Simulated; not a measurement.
**CHAlO (triplet): correlated methods under varied settings at a displaced geometry (v2)**

Aim: run CHAlO (triplet) at one geometry under a spread of methods and options, and see what each costs and gives.

Program: an electronic-structure code, Gaussian basis. Level of theory: the settings change from run to run. These are calculated values, not measurements.

22 further runs of the same task are left out: 4 that didn't finish, 18 set aside as unsound or not needed.

## Step 1: The system

The geometry is a PBE0/def2-TZVP stationary point (not a proven minimum) with its atoms shifted at random (size 0.100 Å).

4 atoms, charge 0, spin multiplicity 3.

Atoms are counted from 1 here; the program's logs count them from 0.

Bond lengths: Al1–C2 1.922 Å, Al1–H4 1.525 Å, C2–O3 1.162 Å. Angles: C2–Al1–H4 115.8°, Al1–C2–O3 166.8°.

## Step 2: CASSCF(4,4)/STO-3G

Input file in.yaml:

```yaml
crystal:
  periodic: [false, false, false]
  atoms:
    - {symbol: Al, position_ang: [0.060669, -0.099643, 1.268646]}
    - {symbol: C, position_ang: [-0.104205, 0.098540, -0.635959]}
    - {symbol: O, position_ang: [-0.027585, 0.018708, -1.792663]}
    - {symbol: H, position_ang: [0.055524, 1.196183, 2.073367]}
basis:
  gaussian: {orbitals: STO-3G}
magnetization: {spin_polarized: false, initial_magnetization: 2}
correlation: {active_space: {window: {electrons: 4, orbitals: 4}, states: [{multiplicity: 3, weights: [1, 0.5, 0.5]}]}}
accuracy: high
scf: {lower_state_search: light}
output: {forces: true}
```

The run is started by

```sh
$ dft run in.yaml --threads 1 --pin off --events-out ev --progress --plain --max-ram 2393MiB
```

Output:

```text
Functional definition: HF
  name "HF"
  cite "Fock, Z. Phys. 61, 126 (1930) doi:10.1007/BF01340294"
  parent pbe
  exchange = exact_x
  correlation = 0
346 factors; integrals over basis functions are off by at most 5.4e-9 eV
mean field evaluation 1: about -9540.7091 eV, gradient 2.2e1 eV
mean field evaluation 2: about -9540.7663 eV, gradient 2.2e1 eV
mean field evaluation 4: about -9543.3971 eV, gradient 2.2e0 eV
mean field evaluation 8: about -9543.5028 eV, gradient 8.4e-2 eV
mean field evaluation 16: about -9543.5024 eV, gradient 2.8e-8 eV
mean field -9543.50241875 eV, -350.7172450707 hartree, gradient 2.8e-8 eV, S^2 2.000000; 3 other end points of the search recorded, 0 dependent functions left out
reference -9543.50241875 eV, -350.7172450707 hartree; 15, 13 occupied and 5, 7 virtual orbitals, 346 factors
state -9544.45196886 eV, -350.7521403938 hartree
state -9542.49418671 eV, -350.6801932268 hartree
state -9538.07674649 eV, -350.5178552930 hartree
the calculation of the forces begins
Total energy: -9542.36871773 eV, -350.6755823268 hartree
Atom 0 at     0.060669    -0.099643     1.268646 Å, force    -0.058661     0.377218    -1.204180 eV/Å
Atom 1 at    -0.104205     0.098540    -0.635959 Å, force    -0.752081     1.188019    13.700226 eV/Å
Atom 2 at    -0.027585     0.018708    -1.792663 Å, force     0.852655    -1.027219   -11.827447 eV/Å
Atom 3 at     0.055524     1.196183     2.073367 Å, force    -0.041913    -0.538018    -0.668599 eV/Å
Dipole moment:     0.048574    -0.327148     0.543434 e Å
```

It took 0.51 s on 1 thread of Arm Neoverse V1, shared host.

From the report: 36 determinants; active occupations (of the averaged states) 1.72, 1.04, 0.75, 0.49.

## Step 3: BCCD(T)/cc-pVDZ

Input file in.yaml:

```yaml
crystal:
  periodic: [false, false, false]
  atoms:
    - {symbol: Al, position_ang: [0.060669, -0.099643, 1.268646]}
    - {symbol: C, position_ang: [-0.104205, 0.098540, -0.635959]}
    - {symbol: O, position_ang: [-0.027585, 0.018708, -1.792663]}
    - {symbol: H, position_ang: [0.055524, 1.196183, 2.073367]}
basis:
  gaussian: {orbitals: cc-pVDZ}
magnetization: {spin_polarized: false, initial_magnetization: 2}
hamiltonian: {xc: {name: B3LYP}}
correlation: {method: bccd_t, electrons: valence}
scf: {lower_state_search: light}
```

Launched as before.

Output (excerpt; [...] marks lines left out):

```text
Functional definition: B3LYP
  name "B3LYP"
  cite "Stephens, Devlin, Chabalowski & Frisch, J. Phys. Chem. 98, 11623 (1994) doi:10.1021/j100096a001"
  cite "Becke, Phys. Rev. A 38, 3098 (1988) doi:10.1103/PhysRevA.38.3098"
  cite "Lee, Yang & Parr, Phys. Rev. B 37, 785 (1988) doi:10.1103/PhysRevB.37.785"
  cite "Vosko, Wilk & Nusair, Can. J. Phys. 58, 1200 (1980) doi:10.1139/p80-159"
[...]
486 factors; integrals over basis functions are off by at most 1.3e-3 eV
[...]
mean field -9695.46605323 eV, -356.3018056332 hartree, gradient 7.3e-6 eV, S^2 2.000000; 4 other end points of the search recorded, 0 dependent functions left out
[...]
7 core orbitals not correlated: weight in the atoms' cores, before any rotation towards them, 1.000 or more for the frozen orbitals, at most 0.000 for the correlated occupied ones
reference -9664.18238151 eV, -355.1521519022 hartree; 8, 6 occupied and 36, 38 virtual orbitals, 486 factors
second order -10.02195250 eV of doubles, -0.43589833 eV of singles
cycle   1  -9.76016302 eV  change    6.8e-1 eV  update   1.3e-1
[...]
cycle  14  -10.33096874 eV  change   -1.6e-5 eV  update   1.7e-5
perturbative correction -0.42904878 eV, -0.0157672518 hartree
Total energy: -9674.94239902 eV, -355.5475752526 hartree
```

It took 6 s on 1 thread of Arm Neoverse V1, shared host.

From the report: correlation -10.7600 eV; largest double amplitude 0.06.

## Step 4: HF/cc-pVDZ

Edit in.yaml of step 3 so:

```diff
@@ -9,5 +9,5 @@
   gaussian: {orbitals: cc-pVDZ}
-magnetization: {spin_polarized: false, initial_magnetization: 2}
-hamiltonian: {xc: {name: B3LYP}}
-correlation: {method: bccd_t, electrons: valence}
-scf: {lower_state_search: light}
+magnetization: {spin_polarized: true, initial_magnetization: 2}
+hamiltonian: {xc: hf}
+scf: {lower_state_search: off}
+output: {forces: true, orbitals: {seedname: orbitals}}
```

Launched as before.

Output (excerpt; [...] marks lines left out):

```text
Functional definition: HF
  name "HF"
  cite "Fock, Z. Phys. 61, 126 (1930) doi:10.1007/BF01340294"
  parent pbe
[...]
486 factors; integrals over basis functions are off by at most 1.3e-3 eV
[...]
mean field -9664.85285042 eV, -355.1767911804 hartree, gradient 2.6e-6 eV, S^2 2.014517; 0 other end points of the search recorded, 0 dependent functions left out
[...]
reference -9664.85285042 eV, -355.1767911804 hartree; 15, 13 occupied and 36, 38 virtual orbitals, 486 factors
Total energy: -9664.85285042 eV, -355.1767911804 hartree
Atom 0 at     0.060669    -0.099643     1.268646 Å, force    -0.065654    -0.762936     0.177811 eV/Å
Atom 1 at    -0.104205     0.098540    -0.635959 Å, force     0.553723    -0.375388    -3.896884 eV/Å
Atom 2 at    -0.027585     0.018708    -1.792663 Å, force    -0.464483     0.383009     3.309371 eV/Å
Atom 3 at     0.055524     1.196183     2.073367 Å, force    -0.023586     0.755314     0.409702 eV/Å
Dipole moment:     0.014099    -0.067355     0.222016 e Å
Checks for a lower state left out: stability, starts, cluster_reference, orbital_swaps, neighbouring_geometries, increment
```

Run time: 1.1 s. Hardware: 1 thread of Arm Neoverse V1, shared host.

From the report: ⟨S²⟩ of the determinant 2.015 (pure triplet: 2.00).

## Step 5: CCSD/def2-SVP

Edit in.yaml of step 4 so:

```diff
@@ -8,6 +8,7 @@
 basis:
-  gaussian: {orbitals: cc-pVDZ}
+  gaussian: {orbitals: def2-SVP}
 magnetization: {spin_polarized: true, initial_magnetization: 2}
-hamiltonian: {xc: hf}
-scf: {lower_state_search: off}
-output: {forces: true, orbitals: {seedname: orbitals}}
+hamiltonian: {xc: {name: PBE}}
+correlation: {method: ccsd, electrons: outside_noble_gas}
+scf: {lower_state_search: full}
+output: {forces: true}
```

Same command.

Output (excerpt; [...] marks lines left out):

```text
Functional definition: PBE
  name "PBE"
  cite "Perdew, Burke & Ernzerhof, Phys. Rev. Lett. 77, 3865 (1996) doi:10.1103/PhysRevLett.77.3865"
  parent pbe
[...]
482 factors; integrals over basis functions are off by at most 1.3e-3 eV
[...]
mean field -9683.28679511 eV, -355.8542261526 hartree, gradient 6.3e-6 eV, S^2 2.002147; 6 other end points of the search recorded, 0 dependent functions left out
7 core orbitals not correlated: weight in the atoms' cores, before any rotation towards them, 1.000 or more for the frozen orbitals, at most 0.000 for the correlated occupied ones
reference -9659.05405503 eV, -354.9636893805 hartree; 8, 6 occupied and 36, 38 virtual orbitals, 482 factors
second order -10.14679883 eV of doubles, -0.59295008 eV of singles
cycle   1  -9.84731543 eV  change    8.6e-1 eV  update   1.3e-1
[...]
cycle  17  -10.44602630 eV  change   -5.6e-7 eV  update   1.4e-6
[...]
Total energy: -9669.50008134 eV, -355.3475737665 hartree
Atom 0 at     0.060669    -0.099643     1.268646 Å, force    -0.058777    -0.724076     0.019459 eV/Å
Atom 1 at    -0.104205     0.098540    -0.635959 Å, force     0.364390    -0.131868    -1.360446 eV/Å
Atom 2 at    -0.027585     0.018708    -1.792663 Å, force    -0.279038     0.151397     0.945599 eV/Å
Atom 3 at     0.055524     1.196183     2.073367 Å, force    -0.026575     0.704548     0.395388 eV/Å
Dipole moment:     0.012009    -0.066793     0.054107 e Å
```

Wall time 11 s (1 thread of Arm Neoverse V1, shared host).

From the report: ⟨S²⟩ of the determinant 2.002 (pure triplet: 2.00); correlation -10.4460 eV; T1 0.029; largest double amplitude 0.06. The orbitals are Kohn-Sham ones, so correlation energy and T1 don't compare with those on Hartree-Fock orbitals.

## Step 6: BCCD on UHF/def2-SVP

Edit in.yaml of step 5 so:

```diff
@@ -10,5 +10,3 @@
 magnetization: {spin_polarized: true, initial_magnetization: 2}
-hamiltonian: {xc: {name: PBE}}
-correlation: {method: ccsd, electrons: outside_noble_gas}
+correlation: {method: bccd, electrons: outside_noble_gas}
 scf: {lower_state_search: full}
-output: {forces: true}
```

Same command.

Output (excerpt; [...] marks lines left out):

```text
Functional definition: HF
  name "HF"
  cite "Fock, Z. Phys. 61, 126 (1930) doi:10.1007/BF01340294"
  parent pbe
[...]
482 factors; integrals over basis functions are off by at most 1.3e-3 eV
[...]
mean field -9659.97696858 eV, -354.9976058277 hartree, gradient 3.0e-6 eV, S^2 2.012914; 10 other end points of the search recorded, 0 dependent functions left out
determinant -9659.97696858 eV, -354.9976058277 hartree, with singles and doubles -9669.67075143 eV, -355.3538457767 hartree
determinant -9658.85847421 eV, -354.9565019176 hartree, with singles and doubles -9668.25235755 eV, -355.3017207633 hartree
7 core orbitals not correlated: weight in the atoms' cores, before any rotation towards them, 1.000 or more for the frozen orbitals, at most 0.000 for the correlated occupied ones
reference -9659.97696858 eV, -354.9976058277 hartree; 8, 6 occupied and 36, 38 virtual orbitals, 482 factors
second order -9.22128678 eV of doubles, -0.00000000 eV of singles
cycle   1  -9.64297843 eV  change    5.1e-2 eV  update   2.2e-2
[...]
cycle  13  -9.65033361 eV  change    1.4e-5 eV  update   1.5e-5
Total energy: -9669.62730219 eV, -355.3522490465 hartree
```

Wall time 4.4 s (1 thread of Arm Neoverse V1, shared host).

From the report: ⟨S²⟩ of the determinant 2.013 (pure triplet: 2.00); correlation -9.6503 eV; largest double amplitude 0.06.

## Step 7: MRCISD+Q(relaxed)(8,7)/6-31G

Input file in.yaml:

```yaml
crystal:
  periodic: [false, false, false]
  atoms:
    - {symbol: Al, position_ang: [0.060669, -0.099643, 1.268646]}
    - {symbol: C, position_ang: [-0.104205, 0.098540, -0.635959]}
    - {symbol: O, position_ang: [-0.027585, 0.018708, -1.792663]}
    - {symbol: H, position_ang: [0.055524, 1.196183, 2.073367]}
basis:
  gaussian: {orbitals: 6-31G}
magnetization: {spin_polarized: false, initial_magnetization: 2}
correlation: {method: fic_mrcisd_q_relaxed, electrons: outside_noble_gas, active_space: {window: {electrons: 8, orbitals: 7}}}
scf: {lower_state_search: off}
```

The command is unchanged.

Output (excerpt; [...] marks lines left out):

```text
Functional definition: HF
  name "HF"
  cite "Fock, Z. Phys. 61, 126 (1930) doi:10.1007/BF01340294"
  parent pbe
[...]
373 factors; integrals over basis functions are off by at most 1.9e-4 eV
[...]
mean field -9661.98678308 eV, -355.0714651482 hartree, gradient 2.7e-6 eV, S^2 2.000000; 0 other end points of the search recorded, 0 dependent functions left out
reference -9661.98678308 eV, -355.0714651482 hartree; 15, 13 occupied and 18, 20 virtual orbitals, 373 factors
state -9664.26499362 eV, -355.1551878416 hartree
contracted CI cycle   1: correlation 0.00000000 eV, 0.0000000000 hartree, residual 1.86e1 eV
contracted CI cycle   2: correlation -4.11936624 eV, -0.1513839171 hartree, residual 4.08e0 eV
contracted CI cycle   3: correlation -4.35430657 eV, -0.1600178150 hartree, residual 1.84e0 eV
contracted CI cycle   4: correlation -4.39949815 eV, -0.1616785751 hartree, residual 7.01e-1 eV
[...]
contracted CI cycle   6: correlation -4.41069012 eV, -0.1620898721 hartree, residual 1.97e-1 eV
contracted CI cycle   7: correlation -4.41141893 eV, -0.1621166554 hartree, residual 1.13e-1 eV
contracted CI cycle   8: correlation -4.41164012 eV, -0.1621247843 hartree, residual 5.52e-2 eV
contracted CI cycle   9: correlation -4.41169015 eV, -0.1621266228 hartree, residual 2.32e-2 eV
contracted CI cycle  10: correlation -4.41169860 eV, -0.1621269332 hartree, residual 1.03e-2 eV
contracted CI cycle  11: correlation -4.41170034 eV, -0.1621269970 hartree, residual 4.71e-3 eV
contracted CI cycle  12: correlation -4.41170074 eV, -0.1621270117 hartree, residual 2.24e-3 eV
contracted CI cycle  13: correlation -4.41170083 eV, -0.1621270151 hartree, residual 1.15e-3 eV
state -9664.26499362 eV, -355.1551878416 hartree; corrected -9669.00864487 eV, -355.3295138096 hartree
Total energy: -9669.00864487 eV, -355.3295138096 hartree
Checks for a lower state left out: stability, starts, cluster_reference, orbital_swaps, neighbouring_geometries, increment
```

It took 3.6 s on 1 thread of Arm Neoverse V1, shared host.

From the report: 1,225 determinants; active occupations 1.99, 1.95, 1.94, 1.01, 1.00, 0.07, 0.04.

## Step 8: CCSD on UHF/cc-pVDZ

Input file in.yaml:

```yaml
crystal:
  periodic: [false, false, false]
  atoms:
    - {symbol: Al, position_ang: [0.060669, -0.099643, 1.268646]}
    - {symbol: C, position_ang: [-0.104205, 0.098540, -0.635959]}
    - {symbol: O, position_ang: [-0.027585, 0.018708, -1.792663]}
    - {symbol: H, position_ang: [0.055524, 1.196183, 2.073367]}
basis:
  gaussian: {orbitals: cc-pVDZ}
magnetization: {spin_polarized: true, initial_magnetization: 2}
correlation: {method: ccsd, electrons: all}
```

Same command.

Output (excerpt; [...] marks lines left out):

```text
Functional definition: HF
  name "HF"
  cite "Fock, Z. Phys. 61, 126 (1930) doi:10.1007/BF01340294"
  parent pbe
[...]
486 factors; integrals over basis functions are off by at most 1.3e-3 eV
[...]
mean field -9664.85285042 eV, -355.1767911804 hartree, gradient 2.6e-6 eV, S^2 2.014517; 5 other end points of the search recorded, 0 dependent functions left out
determinant -9664.85285042 eV, -355.1767911804 hartree, with singles and doubles -9674.87556534 eV, -355.5451191599 hartree
determinant -9663.67065435 eV, -355.1333462759 hartree, with singles and doubles -9673.38916158 eV, -355.4904948293 hartree
reference -9664.85285042 eV, -355.1767911804 hartree; 15, 13 occupied and 36, 38 virtual orbitals, 486 factors
second order -9.54149630 eV of doubles, -0.00000000 eV of singles
cycle   1  -10.02382241 eV  change   -1.1e-3 eV  update   2.4e-3
[...]
cycle   9  -10.02481536 eV  change   -4.7e-6 eV  update   1.8e-5
Total energy: -9674.87766578 eV, -355.5451963499 hartree
```

Run time: 8 s. Hardware: 1 thread of Arm Neoverse V1, shared host.

From the report: ⟨S²⟩ of the determinant 2.015 (pure triplet: 2.00); correlation -10.0248 eV; T1 0.019; largest double amplitude 0.06.

## Step 9: CISD/cc-pVDZ

Edit in.yaml of step 8 so:

```diff
@@ -9,3 +9,5 @@
   gaussian: {orbitals: cc-pVDZ}
-magnetization: {spin_polarized: true, initial_magnetization: 2}
-correlation: {method: ccsd, electrons: all}
+magnetization: {spin_polarized: false, initial_magnetization: 2}
+correlation: {active_space: {ras: {orbitals: [6, 2, 36], electrons: 14, max_holes: 2, max_particles: 2}, fixed_orbitals: true}}
+accuracy: high
+output: {forces: true}
```

Same command.

Output (excerpt; [...] marks lines left out):

```text
Functional definition: HF
  name "HF"
  cite "Fock, Z. Phys. 61, 126 (1930) doi:10.1007/BF01340294"
  parent pbe
[...]
1038 factors; integrals over basis functions are off by at most 3.6e-9 eV
[...]
mean field -9664.76997445 eV, -355.1737455445 hartree, gradient 4.0e-8 eV, S^2 2.000000; 4 other end points of the search recorded, 0 dependent functions left out
reference -9664.76997445 eV, -355.1737455445 hartree; 15, 13 occupied and 36, 38 virtual orbitals, 1038 factors
state -9673.70139351 eV, -355.5019691413 hartree
[...]
Total energy: -9673.70139351 eV, -355.5019691413 hartree
Atom 0 at     0.060669    -0.099643     1.268646 Å, force    -0.046643    -0.782994     0.342762 eV/Å
Atom 1 at    -0.104205     0.098540    -0.635959 Å, force     0.410775    -0.127030    -1.921786 eV/Å
Atom 2 at    -0.027585     0.018708    -1.792663 Å, force    -0.332424     0.183910     1.190701 eV/Å
Atom 3 at     0.055524     1.196183     2.073367 Å, force    -0.031709     0.726113     0.388323 eV/Å
Dipole moment:     0.006957    -0.060643     0.051573 e Å
```

Run time: 12 s. Hardware: 1 thread of Arm Neoverse V1, shared host; peak memory 0.26 GiB.

From the report: 403,696 determinants.

## Step 10: NEVPT4(SD)(4,8)/STO-3G

Input file in.yaml:

```yaml
crystal:
  periodic: [false, false, false]
  atoms:
    - {symbol: Al, position_ang: [0.060669, -0.099643, 1.268646]}
    - {symbol: C, position_ang: [-0.104205, 0.098540, -0.635959]}
    - {symbol: O, position_ang: [-0.027585, 0.018708, -1.792663]}
    - {symbol: H, position_ang: [0.055524, 1.196183, 2.073367]}
basis:
  gaussian: {orbitals: STO-3G, point_charges: [{charge: 1.00, position_ang: [3.718, 0.481, -0.755]}]}
magnetization: {spin_polarized: false, initial_magnetization: 2}
correlation: {method: fic_nevpt4_sd, electrons: outside_noble_gas, active_space: {window: {electrons: 4, orbitals: 8}}}
```

The command is unchanged.

Output (excerpt; [...] marks lines left out):

```text
Functional definition: HF
  name "HF"
  cite "Fock, Z. Phys. 61, 126 (1930) doi:10.1007/BF01340294"
  parent pbe
[...]
246 factors; integrals over basis functions are off by at most 3.7e-5 eV
[...]
mean field -9543.47649561 eV, -350.7162924128 hartree, gradient 5.8e-6 eV, S^2 2.000000; 3 other end points of the search recorded, 0 dependent functions left out
reference -9543.47649561 eV, -350.7162924128 hartree; 15, 13 occupied and 5, 7 virtual orbitals, 246 factors
state -9544.55281081 eV, -350.7558462669 hartree
state -9544.55281081 eV, -350.7558462669 hartree; corrected -9547.49272722 eV, -350.8638862022 hartree
state -9544.12343238 eV, -350.7400669007 hartree
state -9544.12343238 eV, -350.7400669007 hartree; corrected -9547.51367676 eV, -350.8646560837 hartree
state -9544.12343238 eV, -350.7400669007 hartree; corrected -9547.51367676 eV, -350.8646560837 hartree
the orbitals are reached from a further start. From the first start the search ends at -9544.55279696 eV, -350.7558457579 hartree
WARN: the results are in doubt because another end's mean lies 0.429 eV lower, and its corrected mean 0.021 eV higher
Total energy: -9547.51367676 eV, -350.8646560837 hartree
In doubt: another end's mean lies 0.429 eV lower, and its corrected mean 0.021 eV higher
```

Wall time 2.9 s (1 thread of Arm Neoverse V1, shared host); peak memory 0.25 GiB.

From the report: 784 determinants; active occupations 1.97, 0.99, 0.99, 0.03, 0.02, 0.01, 0.00, 0.00. Mind the lines of doubt at the end of the log.

## Step 11: All runs side by side

Where basis and cores are those of an earlier UCCSDT(Q)/cc-pVDZ run (-9675.0830 eV), and the state is the same kind, the miss against it is given. † marks a result that the program doubts.

| level | correlated | functions | energy (eV) | from UCCSDT(Q) (meV) | time |
| --- | --- | --- | --- | --- | --- |
| CASSCF(4,4)/STO-3G (mean of several states) |  | 20 | -9542.3687 |  | 0.51 s |
| BCCD(T)/cc-pVDZ (on B3LYP orbitals) | valence | 51 | -9674.9424 | 140.6 | 6 s |
| HF/cc-pVDZ |  | 51 | -9664.8529 | 10230.1 | 1.1 s |
| CCSD/def2-SVP (on PBE orbitals) | outside noble gas | 51 | -9669.5001 |  | 11 s |
| BCCD on UHF/def2-SVP | outside noble gas | 51 | -9669.6273 |  | 4.4 s |
| MRCISD+Q(relaxed)(8,7)/6-31G | outside noble gas | 33 | -9669.0086 |  | 3.6 s |
| CCSD on UHF/cc-pVDZ | all | 51 | -9674.8777 |  | 8 s |
| CISD/cc-pVDZ | outside noble gas | 51 | -9673.7014 | 1381.6 | 12 s |
| NEVPT4(SD)(4,8)/STO-3G (beside a point charge) † | outside noble gas | 20 | -9547.5137 |  | 2.9 s |

## Step 12: Results

```
quantity                                                value
    runs                                                    9
quickest  CASSCF(4,4)/STO-3G (mean of several states), 0.51 s
 slowest                                   CISD/cc-pVDZ, 12 s
```

In words: Total energies in different bases, with other cores or another treatment of relativity can't be set against each other. CISD/cc-pVDZ took 24 times as long as CASSCF(4,4)/STO-3G (mean of several states); the jobs differ in more than the method. Among the correlated runs with a miss given, it spans +141 to +1382 meV. Hartree-Fock, CASSCF and CASCI lack dynamic correlation by design. Cores frozen from Kohn-Sham orbitals shift the total energy.
